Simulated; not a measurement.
# C2H3F (SMILES C=CF), step by step, part 2 of 2

**5. Saddle: a saddle-point search at HF/x2c-SVPall (sfX2C) (run 4)**

Contents of run.yaml:

```yaml
crystal:
  periodic: [false, false, false]
  atoms:
    - {symbol: C, position_ang: [-0.530903, 0.075971, -0.440892]}
    - {symbol: C, position_ang: [0.500474, -0.025326, 0.363900]}
    - {symbol: F, position_ang: [0.812649, -1.148155, 0.982334]}
    - {symbol: H, position_ang: [-1.179061, -0.768108, -0.634611]}
    - {symbol: H, position_ang: [-0.742101, 1.019071, -0.923141]}
    - {symbol: H, position_ang: [1.186231, 0.777001, 0.598868]}
basis:
  gaussian:
    orbitals: x2c-SVPall.json
total_charge: 0
hamiltonian:
  xc: hf
saddle:
  max_steps: 60
```

The basis set x2c-SVPall is read from a file made from the Basis Set Exchange's data (not shown).

Command:

```
dft run run.yaml --threads 1 --pin off --max-ram 2610MiB --events-out events.jsonl --progress --plain --runs-dir runs
```

Log:

```text
Warning: RAYON_NUM_THREADS=1 ignored (pool sized by the plan → 1); use --threads N
Functional definition: HF
  name "HF"
  exchange = exact_x
  correlation = 0
636 factors; integrals over basis functions are off by at most 2.6e-4 eV
mean field evaluation 1: about -4811.1023 eV, gradient 2.5e1 eV
mean field evaluation 2: about -4811.1042 eV, gradient 2.5e1 eV
mean field evaluation 4: about -4812.6478 eV, gradient 2.5e0 eV
mean field evaluation 8: about -4812.6712 eV, gradient 3.4e-5 eV
mean field -4812.67106691 eV, -176.8623995632 hartree, gradient 1.8e-5 eV, S^2 0.000000; 0 other end points of the search recorded, 0 dependent functions left out
[... 2 lines left out ...]
saddle search: the rotation starts from a random direction (saddle.seed = 0)
[... 3 lines left out ...]
mean field -4812.66993909 eV, -176.8623581168 hartree, gradient 2.7e-6 eV, S^2 0.000000; 0 other end points of the search recorded, 0 dependent functions left out
[... 4 lines left out ...]
mean field -4812.66946400 eV, -176.8623406575 hartree, gradient 2.7e-6 eV, S^2 0.000000; 0 other end points of the search recorded, 0 dependent functions left out
[... 5 lines left out ...]
mean field -4812.66982656 eV, -176.8623539813 hartree, gradient 2.7e-6 eV, S^2 0.000000; 0 other end points of the search recorded, 0 dependent functions left out
[... 4 lines left out ...]
mean field -4812.67072037 eV, -176.8623868281 hartree, gradient 2.8e-6 eV, S^2 0.000000; 0 other end points of the search recorded, 0 dependent functions left out
[... 4 lines left out ...]
mean field -4812.66970453 eV, -176.8623494968 hartree, gradient 2.7e-6 eV, S^2 0.000000; 0 other end points of the search recorded, 0 dependent functions left out
[... 4 lines left out ...]
mean field -4812.66933370 eV, -176.8623358690 hartree, gradient 2.7e-6 eV, S^2 0.000000; 0 other end points of the search recorded, 0 dependent functions left out
[... 4 lines left out ...]
mean field -4812.67036867 eV, -176.8623739035 hartree, gradient 2.7e-6 eV, S^2 0.000000; 0 other end points of the search recorded, 0 dependent functions left out
[... 5 lines left out ...]
mean field -4812.67085806 eV, -176.8623918883 hartree, gradient 2.8e-6 eV, S^2 0.000000; 0 other end points of the search recorded, 0 dependent functions left out
[... 4 lines left out ...]
mean field -4812.67012547 eV, -176.8623649659 hartree, gradient 2.8e-6 eV, S^2 0.000000; 0 other end points of the search recorded, 0 dependent functions left out
[... 4 lines left out ...]
mean field -4812.67033873 eV, -176.8623728031 hartree, gradient 2.7e-6 eV, S^2 0.000000; 0 other end points of the search recorded, 0 dependent functions left out
[... 4 lines left out ...]
mean field -4812.67045502 eV, -176.8623770769 hartree, gradient 2.7e-6 eV, S^2 0.000000; 0 other end points of the search recorded, 0 dependent functions left out
[... 4 lines left out ...]
mean field -4812.67058643 eV, -176.8623819062 hartree, gradient 2.8e-6 eV, S^2 0.000000; 0 other end points of the search recorded, 0 dependent functions left out
[... 5 lines left out ...]
mean field -4812.67067891 eV, -176.8623853047 hartree, gradient 2.8e-6 eV, S^2 0.000000; 0 other end points of the search recorded, 0 dependent functions left out
[... 4 lines left out ...]
mean field -4812.67072701 eV, -176.8623870721 hartree, gradient 2.7e-6 eV, S^2 0.000000; 0 other end points of the search recorded, 0 dependent functions left out
[... 4 lines left out ...]
mean field -4812.67092202 eV, -176.8623942388 hartree, gradient 2.8e-6 eV, S^2 0.000000; 0 other end points of the search recorded, 0 dependent functions left out
[... 4 lines left out ...]
mean field -4812.67074647 eV, -176.8623877875 hartree, gradient 2.8e-6 eV, S^2 0.000000; 0 other end points of the search recorded, 0 dependent functions left out
[... 5 lines left out ...]
mean field -4812.67080990 eV, -176.8623901183 hartree, gradient 2.7e-6 eV, S^2 0.000000; 0 other end points of the search recorded, 0 dependent functions left out
[... 4 lines left out ...]
mean field -4812.66958575 eV, -176.8623451316 hartree, gradient 2.8e-6 eV, S^2 0.000000; 0 other end points of the search recorded, 0 dependent functions left out
[... 4 lines left out ...]
mean field -4812.67097825 eV, -176.8623963050 hartree, gradient 2.7e-6 eV, S^2 0.000000; 0 other end points of the search recorded, 0 dependent functions left out
[... 4 lines left out ...]
mean field -4812.66981376 eV, -176.8623535107 hartree, gradient 2.7e-6 eV, S^2 0.000000; 0 other end points of the search recorded, 0 dependent functions left out
[... 4 lines left out ...]
[... cut ...]
11 hartree; 12, 12 occupied and 45, 45 virtual orbitals, 636 factors
[... 2 lines left out ...]
mean field -4812.67060135 eV, -176.8623824541 hartree, gradient 2.7e-6 eV, S^2 0.000000; 0 other end points of the search recorded, 0 dependent functions left out
[... 4 lines left out ...]
mean field -4812.67059294 eV, -176.8623821454 hartree, gradient 2.7e-6 eV, S^2 0.000000; 0 other end points of the search recorded, 0 dependent functions left out
[... 4 lines left out ...]
mean field -4812.67045805 eV, -176.8623771881 hartree, gradient 2.8e-6 eV, S^2 0.000000; 0 other end points of the search recorded, 0 dependent functions left out
[... 5 lines left out ...]
mean field -4812.67048568 eV, -176.8623782036 hartree, gradient 2.8e-6 eV, S^2 0.000000; 0 other end points of the search recorded, 0 dependent functions left out
[... 4 lines left out ...]
mean field -4812.67043862 eV, -176.8623764742 hartree, gradient 2.7e-6 eV, S^2 0.000000; 0 other end points of the search recorded, 0 dependent functions left out
[... 4 lines left out ...]
mean field -4812.66979174 eV, -176.8623527018 hartree, gradient 2.7e-6 eV, S^2 0.000000; 0 other end points of the search recorded, 0 dependent functions left out
[... 4 lines left out ...]
mean field -4812.67018526 eV, -176.8623671634 hartree, gradient 2.8e-6 eV, S^2 0.000000; 0 other end points of the search recorded, 0 dependent functions left out
[... 5 lines left out ...]
mean field -4812.67022817 eV, -176.8623687401 hartree, gradient 2.8e-6 eV, S^2 0.000000; 0 other end points of the search recorded, 0 dependent functions left out
[... 4 lines left out ...]
mean field -4812.67029588 eV, -176.8623712286 hartree, gradient 2.7e-6 eV, S^2 0.000000; 0 other end points of the search recorded, 0 dependent functions left out
[... 4 lines left out ...]
mean field -4812.67065206 eV, -176.8623843179 hartree, gradient 2.7e-6 eV, S^2 0.000000; 0 other end points of the search recorded, 0 dependent functions left out
[... 4 lines left out ...]
mean field -4812.67056690 eV, -176.8623811884 hartree, gradient 2.8e-6 eV, S^2 0.000000; 0 other end points of the search recorded, 0 dependent functions left out
[... 4 lines left out ...]
mean field -4812.67077055 eV, -176.8623886723 hartree, gradient 2.7e-6 eV, S^2 0.000000; 0 other end points of the search recorded, 0 dependent functions left out
[... 5 lines left out ...]
mean field -4812.67077330 eV, -176.8623887733 hartree, gradient 2.8e-6 eV, S^2 0.000000; 0 other end points of the search recorded, 0 dependent functions left out
[... 4 lines left out ...]
mean field -4812.67051048 eV, -176.8623791151 hartree, gradient 2.7e-6 eV, S^2 0.000000; 0 other end points of the search recorded, 0 dependent functions left out
[... 4 lines left out ...]
mean field -4812.67063237 eV, -176.8623835944 hartree, gradient 2.8e-6 eV, S^2 0.000000; 0 other end points of the search recorded, 0 dependent functions left out
[... 4 lines left out ...]
mean field -4812.67077855 eV, -176.8623889665 hartree, gradient 2.7e-6 eV, S^2 0.000000; 0 other end points of the search recorded, 0 dependent functions left out
[... 4 lines left out ...]
mean field -4812.67018232 eV, -176.8623670553 hartree, gradient 2.7e-6 eV, S^2 0.000000; 0 other end points of the search recorded, 0 dependent functions left out
[... 5 lines left out ...]
mean field -4812.67084823 eV, -176.8623915271 hartree, gradient 2.7e-6 eV, S^2 0.000000; 0 other end points of the search recorded, 0 dependent functions left out
[... 4 lines left out ...]
mean field -4812.67097549 eV, -176.8623962037 hartree, gradient 2.7e-6 eV, S^2 0.000000; 0 other end points of the search recorded, 0 dependent functions left out
[... from here on, the SCF cycles and remarks between the steps are left out ...]
saddle step   1: F+E_penalty+E_count = -4812.67106691 eV  max|allowed force component| = 1.524e-2 eV/Å  curvature = +3.0971 eV/Å²  mode residual = 7.73e-2 eV/Å²  Δτ_max = 0.0000 Å  (39 rotations, 47 force calls, 878 SCF iters)  cluster: 3 rotations left out, max|force component along them| = 1.648e-7 eV/Å
Error: the saddle search stopped after 1 steps at a force within `saddle.f_tol` where it found no negative curvature, as at a minimum within its constraints. The lowest found is +3.097 eV/Å² (residual 7.73e-2 eV/Å²). Start nearer the saddle, tighten `saddle.f_tol` if a valley's slope lies under it, or retest for a missed unstable mode under another `saddle.seed` or with a `saddle.mode_guess`
F+E_penalty+E_count at the last step = -4812.67106691 eV
to start another search from the last step: its geometry and its mode (saddle.mode_guess, Cartesian):
  atoms:
    - { symbol: C, position_ang: [-0.53090300, 0.07597100, -0.44089200] }
    - { symbol: C, position_ang: [0.50047400, -0.02532600, 0.36390000] }
    - { symbol: F, position_ang: [0.81264900, -1.14815500, 0.98233400] }
    - { symbol: H, position_ang: [-1.17906100, -0.76810800, -0.63461100] }
    - { symbol: H, position_ang: [-0.74210100, 1.01907100, -0.92314100] }
    - { symbol: H, position_ang: [1.18623100, 0.77700100, 0.59886800] }
  mode_guess:
    - [0.04920486, 0.20425387, -0.03732388]
    - [0.03852776, 0.16877218, -0.03114710]
    - [-0.36873772, -0.08415682, -0.24332513]
    - [0.39517331, -0.13699283, 0.34157848]
    - [-0.41044030, -0.02361160, -0.29415317]
    - [0.29627208, -0.12826480, 0.26437079]
```

It took 19 s on 1 thread of Arm Neoverse V1, shared host.

The run stopped without converging.

**6. Results**

The summary covers parts 1 to 2.

```
                                     quantity                      value
run 1, HF/x2c-SVPall: total energy at the end              -176.86240 Eh
          run 1, HF/x2c-SVPall: dipole moment                     1.56 D
             rotamer: total energy at the end              -176.86240 Eh
                       rotamer: dipole moment                     1.56 D
                                       saddle  no result (not converged)
```

**Reading.** The optimisation (run 1, HF/x2c-SVPall) took 4 steps and changed the energy by -0.008 eV. Mulliken charges (run 1, HF/x2c-SVPall) run from -0.32 on F3 to +0.28 on C2. Experiment gives 1.43 D for the dipole moment (NIST CCCBDB), so the computed value is 0.13 D (9 %) too high. The optimisation (rotamer) took 9 steps and changed the energy by -2.143 eV. 1 of the 4 runs did not end normally.
